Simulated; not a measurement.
# BH₄+ (quintet): wave-function methods side by side, aug-cc-pVDZ

Aim: climb from Hartree-Fock through coupled cluster and multireference methods for BH₄+ (quintet) at one geometry and basis, and see what each rung misses.

Computed with an electronic-structure code, Gaussian basis. Level: aug-cc-pVDZ, core rule «outside noble gas», up to 1 orbitals frozen.

To be run: UHF; CCSD(T) on ROHF; CCSD(T) on UHF; BCCD(T) on ROHF; CISD; CCSDT(Q) on ROHF; CCSDT(Q) on UHF; CASSCF and MRCISD+Q, 6 electrons in 8 orbitals; CASSCF and NEVPT2, 6 electrons in 8 orbitals; Full CI.

8 further runs of the same task are left out: 2 for a known fault of the program, 6 set aside as unsound or not needed.

## 1. The geometry

The geometry is a PBE0/def2-TZVP stationary point (not a proven minimum) of the parent state, kept for this charge and spin.

5 atoms, charge 1, spin multiplicity 5.

Atoms are counted from 1 here; the program's logs count them from 0.

Bond lengths: B1–H2 1.256 Å, B1–H3 1.256 Å, B1–H4 1.256 Å, B1–H5 1.256 Å. Angles: H2–B1–H3 65.3°, H2–B1–H4 135.2°, H2–B1–H5 135.2°, H3–B1–H4 135.2°, H3–B1–H5 135.2°, H4–B1–H5 65.3°.

In the tables R marks a restricted open-shell determinant and U an unrestricted one; 'valence' is the active space of 6 electrons in 8 orbitals; energies count from the table's Hartree-Fock row.

## 2. UHF

in.yaml

```yaml
crystal:
  periodic: [false, false, false]
  atoms:
    - {symbol: B, position_ang: [0.000000, 0.000000, 0.000000]}
    - {symbol: H, position_ang: [0.472475, 0.486295, 1.057304]}
    - {symbol: H, position_ang: [-0.485791, -0.470884, 1.058245]}
    - {symbol: H, position_ang: [-0.471913, 0.471402, -1.064277]}
    - {symbol: H, position_ang: [0.485229, -0.486813, -1.051272]}
basis:
  gaussian: {orbitals: aug-cc-pVDZ}
total_charge: 1
magnetization: {spin_polarized: true, initial_magnetization: 4}
hamiltonian: {xc: hf}
output: {orbitals: {seedname: orbitals}}
```

The run is started by

```
dft run in.yaml --threads 1 --pin off --events-out ev --progress --plain --max-ram 3328MiB --backend cpu
```

The program printed:

```text
Functional definition: HF
  name "HF"
  cite "Fock, Z. Phys. 61, 126 (1930) doi:10.1007/BF01340294"
  parent pbe
  exchange = exact_x
  correlation = 0
562 factors; their error is unknown
mean field evaluation 1: about -707.9161 eV, gradient 8.2e0 eV
mean field evaluation 2: about -708.5334 eV, gradient 2.5e0 eV
mean field evaluation 4: about -708.6401 eV, gradient 2.3e-1 eV
mean field evaluation 8: about -708.6806 eV, gradient 2.2e-3 eV
mean field evaluation 16: about -708.6806 eV, gradient 4.1e-4 eV
mean field evaluation 32: about -709.0261 eV, gradient 1.9e-3 eV
mean field evaluation 64: about -708.9327 eV, gradient 4.5e-1 eV
mean field evaluation 96: about -709.0037 eV, gradient 5.7e-2 eV
mean field evaluation 128: about -708.9044 eV, gradient 3.4e-1 eV
mean field evaluation 160: about -709.0112 eV, gradient 2.0e-1 eV
mean field evaluation 192: about -709.0074 eV, gradient 7.1e-2 eV
mean field evaluation 224: about -708.9797 eV, gradient 3.5e-4 eV
mean field evaluation 256: about -708.7879 eV, gradient 7.6e-1 eV
mean field evaluation 288: about -709.0117 eV, gradient 2.5e-4 eV
mean field -709.01174281 eV, -26.0557009627 hartree, gradient 6.6e-6 eV, S^2 6.005432; 12 other end points of the search recorded, 0 dependent functions left out
reference -709.01174281 eV, -26.0557009627 hartree; 6, 2 occupied and 53, 57 virtual orbitals, 562 factors
Total energy: -709.01174281 eV, -26.0557009627 hartree
```

It took 2.2 s on 1 thread of AMD EPYC 7R13, shared host.

From the report: ⟨S²⟩ of the determinant 6.005 (pure quintet: 6.00).

## 3. CCSD(T) on ROHF

in.yaml, as its differences from that of step 2:

```diff
@@ -11,4 +11,4 @@
 total_charge: 1
-magnetization: {spin_polarized: true, initial_magnetization: 4}
-hamiltonian: {xc: hf}
-output: {orbitals: {seedname: orbitals}}
+magnetization: {spin_polarized: false, initial_magnetization: 4}
+correlation: {method: ccsd_t, electrons: outside_noble_gas}
+output: {forces: true}
```

The command is unchanged.

The program printed, shortened:

```text
Functional definition: HF
  name "HF"
  cite "Fock, Z. Phys. 61, 126 (1930) doi:10.1007/BF01340294"
  parent pbe
[...]
564 factors; integrals over basis functions are off by at most 1.1e-3 eV
[...]
mean field -708.93154384 eV, -26.0527537051 hartree, gradient 2.1e-6 eV, S^2 6.000000; 22 other end points of the search recorded, 0 dependent functions left out
[...]
determinant -708.93154384 eV, -26.0527537051 hartree, with singles and doubles -711.70480577 eV, -26.1546692012 hartree
determinant -708.92034173 eV, -26.0523420353 hartree, with singles and doubles -711.66462710 eV, -26.1531926623 hartree
determinant -708.85212518 eV, -26.0498351232 hartree, with singles and doubles -711.70624995 eV, -26.1547222739 hartree
determinant -708.83433157 eV, -26.0491812201 hartree, with singles and doubles -711.76958539 eV, -26.1570498083 hartree
[...]
reference -708.60779802 eV, -26.0408562658 hartree; 5, 1 occupied and 53, 57 virtual orbitals, 564 factors
second order -2.50704045 eV of doubles, -0.05544924 eV of singles
cycle   1  -3.26062995 eV  change   -3.3e-6 eV  update   1.3e-6
cycle   2  -3.26063255 eV  change   -2.6e-6 eV  update   6.9e-7
perturbative correction -0.14508618 eV, -0.0053318186 hartree
[...]
Total energy: -712.01351675 eV, -26.1660141205 hartree
Atom 0 at     0.000000     0.000000     0.000000 Å, force     0.000000    -0.000000    -0.000034 eV/Å
Atom 1 at     0.472475     0.486295     1.057304 Å, force     2.069781     2.124225     4.182371 eV/Å
Atom 2 at    -0.485791    -0.470884     1.058245 Å, force    -2.122458    -2.063261     4.186488 eV/Å
Atom 3 at    -0.471913     0.471402    -1.064277 Å, force    -2.067310     2.065515    -4.212859 eV/Å
Atom 4 at     0.485229    -0.486813    -1.051272 Å, force     2.119987    -2.126479    -4.155965 eV/Å
Dipole moment:     0.000000    -0.000000    -0.000000 e Å
```

Wall time 26 s (1 thread of AMD EPYC 7R13, shared host); peak memory 0.3 GiB.

From the report: correlation -3.4057 eV; T1 0.022; largest double amplitude 0.10.

## 4. CCSD(T) on UHF

in.yaml, as its differences from that of step 3:

```diff
@@ -11,3 +11,3 @@
 total_charge: 1
-magnetization: {spin_polarized: false, initial_magnetization: 4}
+magnetization: {spin_polarized: true, initial_magnetization: 4}
 correlation: {method: ccsd_t, electrons: outside_noble_gas}
```

The command is unchanged.

The program printed, shortened:

```text
Functional definition: HF
  name "HF"
  cite "Fock, Z. Phys. 61, 126 (1930) doi:10.1007/BF01340294"
  parent pbe
[...]
564 factors; integrals over basis functions are off by at most 1.1e-3 eV
[...]
mean field -709.01175835 eV, -26.0557015339 hartree, gradient 2.5e-6 eV, S^2 6.005432; 30 other end points of the search recorded, 0 dependent functions left out
determinant -709.01175835 eV, -26.0557015339 hartree, with singles and doubles -711.70223257 eV, -26.1545746377 hartree
determinant -708.97975456 eV, -26.0545254162 hartree, with singles and doubles -711.69174227 eV, -26.1541891265 hartree
determinant -708.91173837 eV, -26.0520258673 hartree, with singles and doubles -711.71850005 eV, -26.1551724569 hartree
determinant -708.83135779 eV, -26.0490719357 hartree, with singles and doubles -711.53735262 eV, -26.1485154114 hartree
[...]
reference -708.68058038 eV, -26.0435309680 hartree; 5, 1 occupied and 53, 57 virtual orbitals, 564 factors
second order -2.46611481 eV of doubles, -0.00000000 eV of singles
cycle   1  -3.19007563 eV  change   -7.5e-7 eV  update   5.6e-6
[...]
cycle   8  -3.19007599 eV  change   -1.5e-7 eV  update   3.9e-7
perturbative correction -0.14347605 eV, -0.0052726477 hartree
[...]
Total energy: -712.01413242 eV, -26.1660367458 hartree
Atom 0 at     0.000000     0.000000     0.000000 Å, force    -0.000001     0.000001    -0.000038 eV/Å
Atom 1 at     0.472475     0.486295     1.057304 Å, force     2.069620     2.124060     4.182341 eV/Å
Atom 2 at    -0.485791    -0.470884     1.058245 Å, force    -2.122292    -2.063100     4.186457 eV/Å
Atom 3 at    -0.471913     0.471402    -1.064277 Å, force    -2.067147     2.065352    -4.212832 eV/Å
Atom 4 at     0.485229    -0.486813    -1.051272 Å, force     2.119821    -2.126313    -4.155929 eV/Å
Dipole moment:     0.000000    -0.000000    -0.000001 e Å
```

Wall time 20 s (1 thread of AMD EPYC 7R13, shared host); peak memory 0.31 GiB.

From the report: ⟨S²⟩ of the determinant 6.005 (pure quintet: 6.00); correlation -3.3336 eV; T1 0.021; largest double amplitude 0.10.

## 5. BCCD(T) on ROHF

in.yaml, as its differences from that of step 4:

```diff
@@ -11,4 +11,3 @@
 total_charge: 1
-magnetization: {spin_polarized: true, initial_magnetization: 4}
-correlation: {method: ccsd_t, electrons: outside_noble_gas}
-output: {forces: true}
+magnetization: {spin_polarized: false, initial_magnetization: 4}
+correlation: {method: bccd_t, electrons: outside_noble_gas}
```

Same command.

The program printed, shortened:

```text
Functional definition: HF
  name "HF"
  cite "Fock, Z. Phys. 61, 126 (1930) doi:10.1007/BF01340294"
  parent pbe
[...]
564 factors; integrals over basis functions are off by at most 1.1e-3 eV
[...]
mean field -708.93154384 eV, -26.0527537051 hartree, gradient 2.1e-6 eV, S^2 6.000000; 22 other end points of the search recorded, 0 dependent functions left out
[...]
determinant -708.93154384 eV, -26.0527537051 hartree, with singles and doubles -711.70480577 eV, -26.1546692012 hartree
determinant -708.92034173 eV, -26.0523420353 hartree, with singles and doubles -711.66462710 eV, -26.1531926623 hartree
determinant -708.85212518 eV, -26.0498351232 hartree, with singles and doubles -711.70624995 eV, -26.1547222739 hartree
determinant -708.83433157 eV, -26.0491812201 hartree, with singles and doubles -711.76958539 eV, -26.1570498083 hartree
[...]
determinant -708.85212518 eV, -26.0498351232 hartree, with singles and doubles -711.79504958 eV, -26.1579856002 hartree
determinant -708.83433157 eV, -26.0491812201 hartree, with singles and doubles -711.86350478 eV, -26.1605012823 hartree
determinant -708.78023403 eV, -26.0471931722 hartree, with singles and doubles -711.56354683 eV, -26.1494780311 hartree
determinant -708.60779802 eV, -26.0408562658 hartree, with singles and doubles -711.86842471 eV, -26.1606820863 hartree
[...]
1 core orbitals not correlated: weight in the atoms' cores, before any rotation towards them, 1.000 or more for the frozen orbitals, at most 0.000 for the correlated occupied ones
reference -708.60779802 eV, -26.0408562658 hartree; 5, 1 occupied and 53, 57 virtual orbitals, 564 factors
second order -2.50704045 eV of doubles, -0.05544924 eV of singles
cycle   1  -3.25508175 eV  change    5.5e-3 eV  update   2.8e-3
[...]
cycle   7  -3.25229198 eV  change   -1.2e-6 eV  update   2.1e-6
perturbative correction -0.15178650 eV, -0.0055780512 hartree
Total energy: -712.01187650 eV, -26.1659538426 hartree
```

Wall time 20 s (1 thread of AMD EPYC 7R13, shared host); peak memory 0.26 GiB.

From the report: correlation -3.4041 eV; largest double amplitude 0.10.

## 6. CISD

in.yaml, as its differences from that of step 5:

```diff
@@ -12,2 +12,2 @@
 magnetization: {spin_polarized: false, initial_magnetization: 4}
-correlation: {method: bccd_t, electrons: outside_noble_gas}
+correlation: {active_space: {ras: {orbitals: [1, 4, 53], electrons: 6, max_holes: 2, max_particles: 2}, fixed_orbitals: true}}
```

Same command.

The program printed:

```text
Functional definition: HF
  name "HF"
  cite "Fock, Z. Phys. 61, 126 (1930) doi:10.1007/BF01340294"
  parent pbe
  exchange = exact_x
  correlation = 0
564 factors; integrals over basis functions are off by at most 1.1e-3 eV
mean field evaluation 1: about -707.8314 eV, gradient 9.7e0 eV
mean field evaluation 2: about -707.8333 eV, gradient 9.7e0 eV
mean field evaluation 4: about -708.6024 eV, gradient 4.9e-1 eV
mean field evaluation 8: about -708.6078 eV, gradient 1.6e-3 eV
mean field evaluation 16: about -708.6078 eV, gradient 3.8e-4 eV
mean field evaluation 32: about -708.9203 eV, gradient 1.6e-3 eV
mean field evaluation 64: about -708.8521 eV, gradient 1.8e-5 eV
mean field evaluation 96: about -708.9315 eV, gradient 2.3e-6 eV
mean field evaluation 128: about -708.7655 eV, gradient 1.2e0 eV
mean field -708.93154384 eV, -26.0527537051 hartree, gradient 2.3e-6 eV, S^2 6.000000; 12 other end points of the search recorded, 0 dependent functions left out
reference -708.93154384 eV, -26.0527537051 hartree; 6, 2 occupied and 53, 57 virtual orbitals, 564 factors
state -711.80900489 eV, -26.1584984483 hartree
Total energy: -711.80900489 eV, -26.1584984483 hartree
```

Wall time 4.9 s (1 thread of AMD EPYC 7R13, shared host).

From the report: 42,836 determinants.

## 7. CCSDT(Q) on ROHF

in.yaml, as its differences from that of step 6:

```diff
@@ -12,2 +12,2 @@
 magnetization: {spin_polarized: false, initial_magnetization: 4}
-correlation: {active_space: {ras: {orbitals: [1, 4, 53], electrons: 6, max_holes: 2, max_particles: 2}, fixed_orbitals: true}}
+correlation: {method: ccsdt_q, electrons: outside_noble_gas}
```

The run is started by

```
dft run in.yaml --threads 2 --pin off --events-out ev --progress --plain --max-ram 49920MiB --backend cuda --devices 0, --max-vram 37GiB
```

The program printed, shortened:

```text
Functional definition: HF
  name "HF"
  cite "Fock, Z. Phys. 61, 126 (1930) doi:10.1007/BF01340294"
  parent pbe
[...]
966 factors; integrals over basis functions are off by at most 1.7e-7 eV
[...]
a density is far from that of the atoms, so the factors are made again for it
978 factors; integrals over basis functions are off by at most 1.6e-7 eV
[...]
mean field -708.93154945 eV, -26.0527539114 hartree, gradient 1.5e-6 eV, S^2 6.000000; 23 other end points of the search recorded, 0 dependent functions left out
[...]
determinant -708.93154945 eV, -26.0527539114 hartree, with singles and doubles -711.70480784 eV, -26.1546692773 hartree
determinant -708.92034767 eV, -26.0523422534 hartree, with singles and doubles -711.66462855 eV, -26.1531927157 hartree
determinant -708.85212965 eV, -26.0498352876 hartree, with singles and doubles -711.70625011 eV, -26.1547222797 hartree
[...]
determinant -708.85212965 eV, -26.0498352876 hartree, with singles and doubles -711.79504630 eV, -26.1579854794 hartree
determinant -708.83433759 eV, -26.0491814413 hartree, with singles and doubles -711.86350019 eV, -26.1605011137 hartree
determinant -708.78024171 eV, -26.0471934545 hartree, with singles and doubles -711.56354578 eV, -26.1494779923 hartree
determinant -708.60780241 eV, -26.0408564271 hartree, with singles and doubles -711.86842194 eV, -26.1606819846 hartree
1 core orbitals not correlated: weight in the atoms' cores, before any rotation towards them, 1.000 or more for the frozen orbitals, at most 0.000 for the correlated occupied ones
reference -708.60780241 eV, -26.0408564271 hartree; 5, 1 occupied and 53, 57 virtual orbitals, 978 factors
second order -2.50703928 eV of doubles, -0.05544944 eV of singles
cycle   1  -3.01311679 eV  change   -4.5e-1 eV  update   7.4e-2
[...]
cycle  14  -3.44225784 eV  change   -3.6e-7 eV  update   5.3e-7
perturbative correction -0.00846801 eV, -0.0003111935 hartree
Total energy: -712.05852826 eV, -26.1676682629 hartree
```

It took 61 s on 1 × H100 (card shared with other runs) with 2 threads of AMD EPYC 7R13, shared host; peak host memory 0.87 GiB.

From the report: correlation -3.4507 eV; T1 0.022; largest double amplitude 0.12.

## 8. CCSDT(Q) on UHF

in.yaml, as its differences from that of step 7:

```diff
@@ -11,3 +11,3 @@
 total_charge: 1
-magnetization: {spin_polarized: false, initial_magnetization: 4}
+magnetization: {spin_polarized: true, initial_magnetization: 4}
 correlation: {method: ccsdt_q, electrons: outside_noble_gas}
```

The command is unchanged.

The program printed, shortened:

```text
Functional definition: HF
  name "HF"
  cite "Fock, Z. Phys. 61, 126 (1930) doi:10.1007/BF01340294"
  parent pbe
[...]
966 factors; integrals over basis functions are off by at most 1.7e-7 eV
[...]
a density is far from that of the atoms, so the factors are made again for it
978 factors; integrals over basis functions are off by at most 1.7e-7 eV
[...]
mean field -709.01176420 eV, -26.0557017490 hartree, gradient 1.9e-7 eV, S^2 6.005432; 34 other end points of the search recorded, 0 dependent functions left out
determinant -709.01176420 eV, -26.0557017490 hartree, with singles and doubles -711.70251744 eV, -26.1545851067 hartree
determinant -708.97976060 eV, -26.0545256384 hartree, with singles and doubles -711.69208064 eV, -26.1542015613 hartree
determinant -708.96793188 eV, -26.0540909409 hartree, with singles and doubles -711.75851979 eV, -26.1566431551 hartree
[...]
determinant -708.83136564 eV, -26.0490722241 hartree, with singles and doubles -711.57124772 eV, -26.1497610334 hartree
determinant -708.82159577 eV, -26.0487131881 hartree, with singles and doubles -711.58580831 eV, -26.1502961253 hartree
determinant -708.82131795 eV, -26.0487029783 hartree, with singles and doubles -711.58634994 eV, -26.1503160296 hartree
determinant -708.68058504 eV, -26.0435311393 hartree, with singles and doubles -711.87065257 eV, -26.1607639587 hartree
1 core orbitals not correlated: weight in the atoms' cores, before any rotation towards them, 1.000 or more for the frozen orbitals, at most 0.000 for the correlated occupied ones
reference -708.68058504 eV, -26.0435311393 hartree; 5, 1 occupied and 53, 57 virtual orbitals, 978 factors
second order -2.46611336 eV of doubles, -0.00000000 eV of singles
cycle   1  -2.92768141 eV  change   -4.6e-1 eV  update   7.5e-2
[...]
cycle  14  -3.36987236 eV  change   -3.3e-7 eV  update   5.4e-7
perturbative correction -0.00839956 eV, -0.0003086782 hartree
Total energy: -712.05885696 eV, -26.1676803426 hartree
```

It took 90 s on 1 × H100 (card shared with other runs) with 2 threads of AMD EPYC 7R13, shared host; peak host memory 0.89 GiB.

From the report: ⟨S²⟩ of the determinant 6.005 (pure quintet: 6.00); correlation -3.3783 eV; T1 0.021; largest double amplitude 0.12.

## 9. CASSCF and MRCISD+Q, 6 electrons in 8 orbitals

in.yaml, as its differences from that of step 8:

```diff
@@ -11,3 +11,3 @@
 total_charge: 1
-magnetization: {spin_polarized: true, initial_magnetization: 4}
-correlation: {method: ccsdt_q, electrons: outside_noble_gas}
+magnetization: {spin_polarized: false, initial_magnetization: 4}
+correlation: {method: fic_mrcisd_q, electrons: outside_noble_gas, active_space: {window: {electrons: 6, orbitals: 8}, shells: [{species: B, l: s, shell: 2}, {species: B, l: p, shell: 2}, {species: H, l: s, shell: 1}]}}
```

Same command.

The program printed, shortened:

```text
Functional definition: HF
  name "HF"
  cite "Fock, Z. Phys. 61, 126 (1930) doi:10.1007/BF01340294"
  parent pbe
[...]
966 factors; integrals over basis functions are off by at most 1.7e-7 eV
[...]
a density is far from that of the atoms, so the factors are made again for it
978 factors; integrals over basis functions are off by at most 1.6e-7 eV
[...]
mean field -708.93154945 eV, -26.0527539114 hartree, gradient 1.5e-6 eV, S^2 6.000000; 14 other end points of the search recorded, 0 dependent functions left out
reference -708.93154945 eV, -26.0527539114 hartree; 6, 2 occupied and 53, 57 virtual orbitals, 978 factors
state -710.45099007 eV, -26.1085923240 hartree
contracted CI cycle   1: correlation 0.00000000 eV, 0.0000000000 hartree, residual 9.67e0 eV
contracted CI cycle   2: correlation -1.50100774 eV, -0.0551610171 hartree, residual 1.83e0 eV
contracted CI cycle   3: correlation -1.55048925 eV, -0.0569794291 hartree, residual 3.65e-1 eV
contracted CI cycle   4: correlation -1.55286394 eV, -0.0570666971 hartree, residual 1.00e-1 eV
contracted CI cycle   5: correlation -1.55312010 eV, -0.0570761111 hartree, residual 4.25e-2 eV
contracted CI cycle   6: correlation -1.55316647 eV, -0.0570778149 hartree, residual 1.73e-2 eV
contracted CI cycle   7: correlation -1.55317215 eV, -0.0570780239 hartree, residual 5.12e-3 eV
contracted CI cycle   8: correlation -1.55317260 eV, -0.0570780401 hartree, residual 1.33e-3 eV
contracted CI cycle   9: correlation -1.55317262 eV, -0.0570780412 hartree, residual 3.37e-4 eV
state -710.45099007 eV, -26.1085923240 hartree; corrected -712.05544325 eV, -26.1675548909 hartree
Total energy: -712.05544325 eV, -26.1675548909 hartree
Checks for a lower state left out: starts, orbital_swaps
```

Wall time 26 s (1 × H100 (card shared with other runs) with 2 threads of AMD EPYC 7R13, shared host); peak host memory 0.82 GiB.

From the report: 120 determinants; active occupations 1.90, 1.05, 1.00, 1.00, 0.95, 0.04, 0.04, 0.03.

## 10. CASSCF and NEVPT2, 6 electrons in 8 orbitals

in.yaml, as its differences from that of step 9:

```diff
@@ -12,2 +12,2 @@
 magnetization: {spin_polarized: false, initial_magnetization: 4}
-correlation: {method: fic_mrcisd_q, electrons: outside_noble_gas, active_space: {window: {electrons: 6, orbitals: 8}, shells: [{species: B, l: s, shell: 2}, {species: B, l: p, shell: 2}, {species: H, l: s, shell: 1}]}}
+correlation: {method: sc_nevpt2, electrons: outside_noble_gas, active_space: {window: {electrons: 6, orbitals: 8}, shells: [{species: B, l: s, shell: 2}, {species: B, l: p, shell: 2}, {species: H, l: s, shell: 1}]}}
```

The run is started by

```
dft run in.yaml --threads 1 --pin off --events-out ev --progress --plain --max-ram 3328MiB --backend cpu
```

The program printed, shortened:

```text
Functional definition: HF
  name "HF"
  cite "Fock, Z. Phys. 61, 126 (1930) doi:10.1007/BF01340294"
  parent pbe
[...]
966 factors; integrals over basis functions are off by at most 1.7e-7 eV
[...]
a density is far from that of the atoms, so the factors are made again for it
978 factors; integrals over basis functions are off by at most 1.6e-7 eV
[...]
mean field -708.93154945 eV, -26.0527539114 hartree, gradient 1.4e-6 eV, S^2 6.000000; 14 other end points of the search recorded, 0 dependent functions left out
reference -708.93154945 eV, -26.0527539114 hartree; 6, 2 occupied and 53, 57 virtual orbitals, 978 factors
state -710.45099007 eV, -26.1085923240 hartree
state -710.45099007 eV, -26.1085923240 hartree; corrected -711.68296693 eV, -26.1538666387 hartree
Total energy: -711.68296693 eV, -26.1538666387 hartree
Checks for a lower state left out: starts, orbital_swaps
```

It took 6 s on 1 thread of AMD EPYC 7R13, shared host.

From the report: 120 determinants; active occupations 1.90, 1.05, 1.00, 1.00, 0.95, 0.04, 0.04, 0.03.

(Continued in part 2 of 2.)
